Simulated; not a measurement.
# SiN+ (triplet): correlated methods under varied settings at distance Si1–N2 = 1.417 Å

What do other methods and options give for SiN+ (triplet) at this geometry, and how long do they take?

The runs use an electronic-structure code, Gaussian basis; the settings change from run to run.

19 further runs of the same task are left out: 4 for a known fault of the program, 13 that didn't finish, 2 set aside as unsound or not needed. Runs told in other sessions of the task aren't counted.

### Step 1. The system

The geometry derives from a PBE0/def2-TZVP stationary point (not a proven minimum). One bond is set to the value named and the two fragments are kept rigid.

2 atoms, charge 1, spin multiplicity 3.

Atoms are counted from 1 here; the program's logs count them from 0.

Bond lengths: Si1–N2 1.417 Å.

### Step 2. CCSD(T)/6-31G

File in.yaml:

```yaml
crystal:
  periodic: [false, false, false]
  atoms:
    - {symbol: Si, position_ang: [0.000000, 0.000000, 0.000000]}
    - {symbol: N, position_ang: [0.000000, 0.000000, 1.417000]}
basis:
  gaussian: {orbitals: 6-31G}
total_charge: 1
magnetization: {spin_polarized: false, initial_magnetization: 2}
hamiltonian: {xc: {name: r2SCAN}}
correlation: {method: ccsd_t, electrons: outside_noble_gas}
output: {forces: true}
```

Run with:

```
dft run in.yaml --threads 1 --pin off --events-out ev --progress --plain --max-ram 2393MiB
```

Output, shortened:

```text
Functional definition: r2SCAN
  name "r2SCAN"
  cite "Furness, Kaplan, Ning, Perdew & Sun, J. Phys. Chem. Lett. 11, 8208 (2020) doi:10.1021/acs.jpclett.0c02405"
  cite "Furness, Kaplan, Ning, Perdew & Sun, J. Phys. Chem. Lett. 11, 9248 (2020) doi:10.1021/acs.jpclett.0c03077"
  parent r2scan
[...]
275 factors; integrals over basis functions are off by at most 8.4e-5 eV
[...]
mean field -9348.01697115 eV, -343.5332873762 hartree, gradient 3.3e-7 eV, S^2 2.000000; 3 other end points of the search recorded, 0 dependent functions left out
[...]
6 core orbitals not correlated: weight in the atoms' cores, before any rotation towards them, 1.000 or more for the frozen orbitals, at most 0.000 for the correlated occupied ones
reference -9326.96592182 eV, -342.7596755823 hartree; 5, 3 occupied and 11, 13 virtual orbitals, 275 factors
second order -3.85162022 eV of doubles, -0.31721027 eV of singles
cycle   1  -3.87106898 eV  change    7.3e-2 eV  update   8.2e-2
[...]
cycle  17  -4.20047988 eV  change   -5.2e-7 eV  update   2.3e-7
perturbative correction -0.16709180 eV, -0.0061405103 hartree
WARN: these amplitudes may be one of several solutions (largest doubles amplitude 0.10, level shift 1.38 eV)
[...]
Total energy: -9331.33349349 eV, -342.9201808808 hartree
Atom 0 at     0.000000     0.000000     0.000000 Å, force    -0.000000    -0.000000   -21.407195 eV/Å
Atom 1 at     0.000000     0.000000     1.417000 Å, force     0.000000    -0.000000    21.407195 eV/Å
Dipole moment:     0.000000     0.000000    -0.443798 e Å
```

Wall time 3.9 s (1 thread of Arm Neoverse V1, shared host).

From the report: correlation -4.3676 eV; T1 0.024; largest double amplitude 0.10. The orbitals are Kohn-Sham ones, so correlation energy and T1 don't compare with those on Hartree-Fock orbitals. The report flags that the cluster equations may have other roots.

### Step 3. BCCD/6-31G

File in.yaml:

```yaml
crystal:
  periodic: [false, false, false]
  atoms:
    - {symbol: Si, position_ang: [0.000000, 0.000000, 0.000000]}
    - {symbol: N, position_ang: [0.000000, 0.000000, 1.417000]}
basis:
  gaussian: {orbitals: 6-31G}
total_charge: 1
magnetization: {spin_polarized: true, initial_magnetization: 2}
hamiltonian: {xc: {name: PBE}, pseudopotentials: {relativity: none}}
correlation: {method: bccd, electrons: all, diis_vectors: 4}
scf: {lower_state_search: light}
output: {forces: true}
```

Same command.

Output, shortened:

```text
Functional definition: PBE
  name "PBE"
  cite "Perdew, Burke & Ernzerhof, Phys. Rev. Lett. 77, 3865 (1996) doi:10.1103/PhysRevLett.77.3865"
  parent pbe
[...]
275 factors; integrals over basis functions are off by at most 8.4e-5 eV
[...]
mean field -9344.01998766 eV, -343.3864009424 hartree, gradient 4.5e-6 eV, S^2 2.004198; 6 other end points of the search recorded, 0 dependent functions left out
reference -9326.93238231 eV, -342.7584430280 hartree; 11, 9 occupied and 11, 13 virtual orbitals, 275 factors
second order -4.03592070 eV of doubles, -0.38081486 eV of singles
cycle   1  -4.09414699 eV  change    1.2e-1 eV  update   8.6e-2
[...]
cycle  19  -4.41079081 eV  change   -1.9e-7 eV  update   3.6e-7
WARN: these amplitudes may be one of several solutions (largest doubles amplitude 0.10, level shift 1.19 eV)
[...]
Total energy: -9331.34317312 eV, -342.9205366007 hartree
Atom 0 at     0.000000     0.000000     0.000000 Å, force    -0.000000     0.000000   -21.233947 eV/Å
Atom 1 at     0.000000     0.000000     1.417000 Å, force    -0.000000     0.000000    21.233947 eV/Å
Dipole moment:     0.000000    -0.000000    -0.417828 e Å
```

It took 2.8 s on 1 thread of Arm Neoverse V1, shared host.

From the report: ⟨S²⟩ of the determinant 2.004 (pure triplet: 2.00); correlation -4.4108 eV; largest double amplitude 0.10. The report flags that the cluster equations may have other roots.

### Step 4. BCCD on UHF/6-31G

File in.yaml:

```yaml
crystal:
  periodic: [false, false, false]
  atoms:
    - {symbol: Si, position_ang: [0.000000, 0.000000, 0.000000]}
    - {symbol: N, position_ang: [0.000000, 0.000000, 1.417000]}
basis:
  gaussian: {orbitals: 6-31G, point_charges: [{charge: -0.50, position_ang: [4.492, -0.667, 0.358]}]}
total_charge: 1
magnetization: {spin_polarized: true, initial_magnetization: 2}
correlation: {method: bccd, electrons: outside_noble_gas}
accuracy: high
scf: {omitted_lower_state_checks: [cluster_reference]}
```

Launched as before.

Output, shortened:

```text
Functional definition: HF
  name "HF"
  cite "Fock, Z. Phys. 61, 126 (1930) doi:10.1007/BF01340294"
  parent pbe
[...]
469 factors; integrals over basis functions are off by at most 3.3e-9 eV
[...]
mean field -9329.54075129 eV, -342.8542988202 hartree, gradient 2.1e-8 eV, S^2 2.050713; 11 other end points of the search recorded, 0 dependent functions left out
6 core orbitals not correlated: weight in the atoms' cores, before any rotation towards them, 1.000 or more for the frozen orbitals, at most 0.000 for the correlated occupied ones
reference -9329.54075129 eV, -342.8542988202 hartree; 5, 3 occupied and 11, 13 virtual orbitals, 469 factors
second order -2.48554921 eV of doubles, -0.00000000 eV of singles
cycle   1  -2.85337607 eV  change   -3.7e-1 eV  update   8.8e-2
[...]
cycle  35  -3.30656293 eV  change  -1.8e-10 eV  update  7.4e-10
WARN: the results are in doubt because among natural orbitals full CI differs from the method by -0.145 eV
Total energy: -9332.84731422 eV, -342.9758127666 hartree
In doubt: among natural orbitals full CI differs from the method by -0.145 eV
Checks for a lower state left out: cluster_reference
```

Run time: 0.9 s. Hardware: 1 thread of Arm Neoverse V1, shared host.

From the report: ⟨S²⟩ of the determinant 2.051 (pure triplet: 2.00); correlation -3.3066 eV; largest double amplitude 0.10. Mind the lines of doubt at the end of the log.

### Step 5. BCCD(T) on UHF/STO-3G

File in.yaml:

```yaml
crystal:
  periodic: [false, false, false]
  atoms:
    - {symbol: Si, position_ang: [0.000000, 0.000000, 0.000000]}
    - {symbol: N, position_ang: [0.000000, 0.000000, 1.417000]}
basis:
  gaussian: {orbitals: STO-3G}
total_charge: 1
magnetization: {spin_polarized: true, initial_magnetization: 2}
correlation: {method: bccd_t, electrons: outside_noble_gas}
scf: {lower_state_search: light}
output: {forces: true}
```

Launched as before.

Output, shortened:

```text
Functional definition: HF
  name "HF"
  cite "Fock, Z. Phys. 61, 126 (1930) doi:10.1007/BF01340294"
  parent pbe
[...]
160 factors; integrals over basis functions are off by at most 5.1e-5 eV
[...]
mean field -9223.46187683 eV, -338.9559720866 hartree, gradient 7.1e-6 eV, S^2 2.047249; 8 other end points of the search recorded, 0 dependent functions left out
determinant -9223.46187683 eV, -338.9559720866 hartree, with singles and doubles -9225.57834549 eV, -339.0337508753 hartree
determinant -9222.17170371 eV, -338.9085590989 hartree, with singles and doubles -9223.68347612 eV, -338.9641157101 hartree
determinant -9220.86125502 eV, -338.8604009977 hartree, with singles and doubles -9224.30054262 eV, -338.9867924858 hartree
6 core orbitals not correlated: weight in the atoms' cores, before any rotation towards them, 1.000 or more for the frozen orbitals, at most 0.000 for the correlated occupied ones
reference -9223.46187683 eV, -338.9559720866 hartree; 5, 3 occupied and 3, 5 virtual orbitals, 160 factors
second order -1.37679333 eV of doubles, -0.00000000 eV of singles
cycle   1  -2.09962329 eV  change    1.7e-2 eV  update   3.0e-2
[...]
cycle  14  -2.08675653 eV  change   -3.6e-7 eV  update   1.9e-7
perturbative correction -0.11706782 eV, -0.0043021629 hartree
[...]
Total energy: -9225.66570118 eV, -339.0369611375 hartree
Atom 0 at     0.000000     0.000000     0.000000 Å, force     0.000000     0.000000   -19.932344 eV/Å
Atom 1 at     0.000000     0.000000     1.417000 Å, force    -0.000000     0.000000    19.932344 eV/Å
Dipole moment:    -0.000000     0.000000    -0.275953 e Å
```

Run time: 0.69 s. Hardware: 1 thread of Arm Neoverse V1, shared host.

From the report: ⟨S²⟩ of the determinant 2.047 (pure triplet: 2.00); correlation -2.2038 eV; largest double amplitude 0.11.

### Step 6. MRCISD+Q(relaxed)(4,3)/6-31G

File in.yaml:

```yaml
crystal:
  periodic: [false, false, false]
  atoms:
    - {symbol: Si, position_ang: [0.000000, 0.000000, 0.000000]}
    - {symbol: N, position_ang: [0.000000, 0.000000, 1.417000]}
basis:
  gaussian: {orbitals: 6-31G}
total_charge: 1
magnetization: {spin_polarized: false, initial_magnetization: 2}
correlation: {method: fic_mrcisd_q_relaxed, electrons: all, active_space: {window: {electrons: 4, orbitals: 3}, states: [{multiplicity: 3, weights: [1, 1]}]}}
```

Same command.

Output, shortened:

```text
Functional definition: HF
  name "HF"
  cite "Fock, Z. Phys. 61, 126 (1930) doi:10.1007/BF01340294"
  parent pbe
[...]
456 factors; integrals over basis functions are off by at most 5.2e-8 eV
[...]
mean field -9327.75169637 eV, -342.7885522643 hartree, gradient 2.8e-6 eV, S^2 2.000000; 13 other end points of the search recorded, 0 dependent functions left out
reference -9327.75169637 eV, -342.7885522643 hartree; 11, 9 occupied and 11, 13 virtual orbitals, 456 factors
state -9327.68470830 eV, -342.7860904982 hartree
state -9327.68470830 eV, -342.7860904982 hartree
contracted CI cycle   1: correlation 0.00000000 eV, 0.0000000000 hartree, residual 1.46e1 eV
contracted CI cycle   2: correlation -2.95425350 eV, -0.1085668137 hartree, residual 3.45e0 eV
contracted CI cycle   3: correlation -3.27609109 eV, -0.1203941270 hartree, residual 1.83e0 eV
[...]
contracted CI cycle   4: correlation -3.36913640 eV, -0.1238134792 hartree, residual 9.72e-1 eV
contracted CI cycle   5: correlation -3.39854309 eV, -0.1248941549 hartree, residual 5.30e-1 eV
contracted CI cycle   6: correlation -3.40617979 eV, -0.1251747986 hartree, residual 2.25e-1 eV
contracted CI cycle   7: correlation -3.40753450 eV, -0.1252245832 hartree, residual 9.70e-2 eV
contracted CI cycle   8: correlation -3.40768064 eV, -0.1252299536 hartree, residual 3.30e-2 eV
contracted CI cycle   9: correlation -3.40769572 eV, -0.1252305077 hartree, residual 8.23e-3 eV
contracted CI cycle  10: correlation -3.40769704 eV, -0.1252305562 hartree, residual 2.97e-3 eV
contracted CI cycle  11: correlation -3.40769719 eV, -0.1252305620 hartree, residual 1.08e-3 eV
state -9327.68470830 eV, -342.7860904982 hartree; corrected -9331.63028946 eV, -342.9310879315 hartree
state -9327.68470830 eV, -342.7860904982 hartree; corrected -9331.63028946 eV, -342.9310879315 hartree
Total energy: -9331.63028946 eV, -342.9310879315 hartree
```

Run time: 1.2 s. Hardware: 1 thread of Arm Neoverse V1, shared host.

From the report: 2 determinants; active occupations (of the averaged states) 1.50, 1.50, 1.00.

### Step 7. NEVPT4(SD)(6,7)/cc-pVDZ

File in.yaml:

```yaml
crystal:
  periodic: [false, false, false]
  atoms:
    - {symbol: Si, position_ang: [0.000000, 0.000000, 0.000000]}
    - {symbol: N, position_ang: [0.000000, 0.000000, 1.417000]}
basis:
  gaussian: {orbitals: cc-pVDZ}
total_charge: 1
magnetization: {spin_polarized: false, initial_magnetization: 2}
hamiltonian: {pseudopotentials: {relativity: none}}
correlation: {method: fic_nevpt4_sd, electrons: valence, active_space: {window: {electrons: 6, orbitals: 7}}}
```

Same command.

Output, shortened:

```text
Functional definition: HF
  name "HF"
  cite "Fock, Z. Phys. 61, 126 (1930) doi:10.1007/BF01340294"
  parent pbe
[...]
321 factors; integrals over basis functions are off by at most 8.2e-4 eV
[...]
mean field -9330.23722535 eV, -342.8798937697 hartree, gradient 7.5e-7 eV, S^2 2.000000; 15 other end points of the search recorded, 0 dependent functions left out
reference -9330.23722535 eV, -342.8798937697 hartree; 11, 9 occupied and 21, 23 virtual orbitals, 321 factors
state -9332.14071803 eV, -342.9498458355 hartree
state -9332.14071803 eV, -342.9498458355 hartree; corrected -9335.75651218 eV, -343.0827238197 hartree
Total energy: -9335.75651218 eV, -343.0827238197 hartree
```

It took 2.8 s on 1 thread of Arm Neoverse V1, shared host.

From the report: 304 determinants; active occupations 1.94, 1.93, 1.02, 0.98, 0.06, 0.05, 0.02.

### Step 8. MRCISD+Q(10,7)/6-31G

File in.yaml:

```yaml
crystal:
  periodic: [false, false, false]
  atoms:
    - {symbol: Si, position_ang: [0.000000, 0.000000, 0.000000]}
    - {symbol: N, position_ang: [0.000000, 0.000000, 1.417000]}
basis:
  gaussian: {orbitals: 6-31G}
total_charge: 1
magnetization: {spin_polarized: false, initial_magnetization: 2}
correlation: {method: fic_mrcisd_q, electrons: all, active_space: {window: {electrons: 10, orbitals: 7}}}
```

Launched as before.

Output, shortened:

```text
Functional definition: HF
  name "HF"
  cite "Fock, Z. Phys. 61, 126 (1930) doi:10.1007/BF01340294"
  parent pbe
[...]
275 factors; integrals over basis functions are off by at most 8.4e-5 eV
[...]
mean field -9327.75163860 eV, -342.7885501415 hartree, gradient 2.2e-6 eV, S^2 2.000000; 13 other end points of the search recorded, 0 dependent functions left out
reference -9327.75163860 eV, -342.7885501415 hartree; 11, 9 occupied and 11, 13 virtual orbitals, 275 factors
state -9328.68132763 eV, -342.8227155831 hartree
contracted CI cycle   1: correlation 0.00000000 eV, 0.0000000000 hartree, residual 1.36e1 eV
contracted CI cycle   2: correlation -2.42552559 eV, -0.0891364214 hartree, residual 3.16e0 eV
contracted CI cycle   3: correlation -2.58385708 eV, -0.0949549962 hartree, residual 9.79e-1 eV
contracted CI cycle   4: correlation -2.60221287 eV, -0.0956295593 hartree, residual 4.15e-1 eV
contracted CI cycle   5: correlation -2.60514919 eV, -0.0957374670 hartree, residual 1.56e-1 eV
contracted CI cycle   6: correlation -2.60551383 eV, -0.0957508673 hartree, residual 4.83e-2 eV
contracted CI cycle   7: correlation -2.60554203 eV, -0.0957519037 hartree, residual 1.31e-2 eV
contracted CI cycle   8: correlation -2.60554414 eV, -0.0957519812 hartree, residual 3.92e-3 eV
contracted CI cycle   9: correlation -2.60554431 eV, -0.0957519874 hartree, residual 1.04e-3 eV
state -9328.68132763 eV, -342.8227155831 hartree; corrected -9331.45643022 eV, -342.9246987224 hartree
WARN: 1 active orbitals are nearly empty or full. The corrections depend on them more than the energy does, and are more stable in an active space without them
Total energy: -9331.45643022 eV, -342.9246987224 hartree
```

It took 1.8 s on 1 thread of Arm Neoverse V1, shared host.

From the report: 90 determinants; active occupations 2.00, 2.00, 1.96, 1.94, 1.03, 1.00, 0.08. The report marks this result as in doubt.

### Step 9. NEVPT4(SD)(2,8)/cc-pVDZ

File in.yaml:

```yaml
crystal:
  periodic: [false, false, false]
  atoms:
    - {symbol: Si, position_ang: [0.000000, 0.000000, 0.000000]}
    - {symbol: N, position_ang: [0.000000, 0.000000, 1.417000]}
basis:
  gaussian: {orbitals: cc-pVDZ}
total_charge: 1
magnetization: {spin_polarized: false, initial_magnetization: 2}
correlation: {method: fic_nevpt4_sd, electrons: valence, active_space: {window: {electrons: 2, orbitals: 8}}}
```

The command is unchanged.

Output, shortened:

```text
Functional definition: HF
  name "HF"
  cite "Fock, Z. Phys. 61, 126 (1930) doi:10.1007/BF01340294"
  parent pbe
[...]
321 factors; integrals over basis functions are off by at most 8.2e-4 eV
[...]
mean field -9330.23722535 eV, -342.8798937697 hartree, gradient 7.5e-7 eV, S^2 2.000000; 15 other end points of the search recorded, 0 dependent functions left out
reference -9330.23722535 eV, -342.8798937697 hartree; 11, 9 occupied and 21, 23 virtual orbitals, 321 factors
state -9330.44613735 eV, -342.8875711439 hartree
state -9330.44613735 eV, -342.8875711439 hartree; corrected -9335.27186240 eV, -343.0649132688 hartree
Total energy: -9335.27186240 eV, -343.0649132688 hartree
```

Run time: 3 s. Hardware: 1 thread of Arm Neoverse V1, shared host.

From the report: 20 determinants; active occupations 1.00, 1.00, 0.00, 0.00, 0.00, 0.00, 0.00, 0.00.

### Step 10. CASSCF(4,4)/STO-3G

File in.yaml:

```yaml
crystal:
  periodic: [false, false, false]
  atoms:
    - {symbol: Si, position_ang: [0.000000, 0.000000, 0.000000]}
    - {symbol: N, position_ang: [0.000000, 0.000000, 1.417000]}
basis:
  gaussian: {orbitals: STO-3G, fitting: {mean_field: def2-universal-jkfit}}
total_charge: 1
magnetization: {spin_polarized: false, initial_magnetization: 2}
correlation: {active_space: {window: {electrons: 4, orbitals: 4}}}
output: {forces: true}
```

Same command.

Output, shortened:

```text
Functional definition: HF
  name "HF"
  cite "Fock, Z. Phys. 61, 126 (1930) doi:10.1007/BF01340294"
  parent pbe
[...]
205 factors; integrals over basis functions are off by at most 7.5e-3 eV
[...]
mean field -9223.35233368 eV, -338.9519464501 hartree, gradient 4.1e-7 eV, S^2 2.000000; 12 other end points of the search recorded, 0 dependent functions left out
reference -9223.35233368 eV, -338.9519464501 hartree; 11, 9 occupied and 3, 5 virtual orbitals, 205 factors
state -9223.85613323 eV, -338.9704607421 hartree
[...]
Total energy: -9223.85613323 eV, -338.9704607421 hartree
Atom 0 at     0.000000     0.000000     0.000000 Å, force    -0.000000     0.000000   -18.041844 eV/Å
Atom 1 at     0.000000     0.000000     1.417000 Å, force     0.000000    -0.000000    18.041844 eV/Å
Dipole moment:     0.000000    -0.000000    -0.254997 e Å
```

It took 0.51 s on 1 thread of Arm Neoverse V1, shared host.

From the report: 36 determinants; active occupations 1.94, 1.01, 0.99, 0.06.

### Step 11. The runs in one table

Where basis and cores are those of an earlier FCI/6-31G run (-9331.4187 eV), and the records show the same count of frozen orbitals and kind of state, the miss against it is given; a blank cell means that this couldn't be shown. † marks a result that the program doubts.

| level | correlated | functions | energy (eV) | from FCI (meV) | time |
| --- | --- | --- | --- | --- | --- |
| CCSD(T)/6-31G (on r2SCAN orbitals) † | outside noble gas | 22 | -9331.3335 | 85.2 | 3.9 s |
| BCCD/6-31G (on PBE orbitals) † | all | 22 | -9331.3432 |  | 2.8 s |
| BCCD on UHF/6-31G (beside a point charge) † | outside noble gas | 22 | -9332.8473 |  | 0.9 s |
| BCCD(T) on UHF/STO-3G | outside noble gas | 14 | -9225.6657 |  | 0.69 s |
| MRCISD+Q(relaxed)(4,3)/6-31G (mean of several states) | all | 22 | -9331.6303 |  | 1.2 s |
| NEVPT4(SD)(6,7)/cc-pVDZ | valence | 32 | -9335.7565 |  | 2.8 s |
| MRCISD+Q(10,7)/6-31G † | all | 22 | -9331.4564 |  | 1.8 s |
| NEVPT4(SD)(2,8)/cc-pVDZ | valence | 32 | -9335.2719 |  | 3 s |
| CASSCF(4,4)/STO-3G |  | 14 | -9223.8561 |  | 0.51 s |

### Step 12. Results

```
quantity                                        value
    runs                                            9
quickest                   CASSCF(4,4)/STO-3G, 0.51 s
 slowest  CCSD(T)/6-31G (on r2SCAN orbitals) †, 3.9 s
```

Total energies in different bases, with other cores or another treatment of relativity can't be set against each other. CCSD(T)/6-31G (on r2SCAN orbitals) † took 8 times as long as CASSCF(4,4)/STO-3G; the jobs differ in more than the method. Cores frozen from Kohn-Sham orbitals shift the total energy.
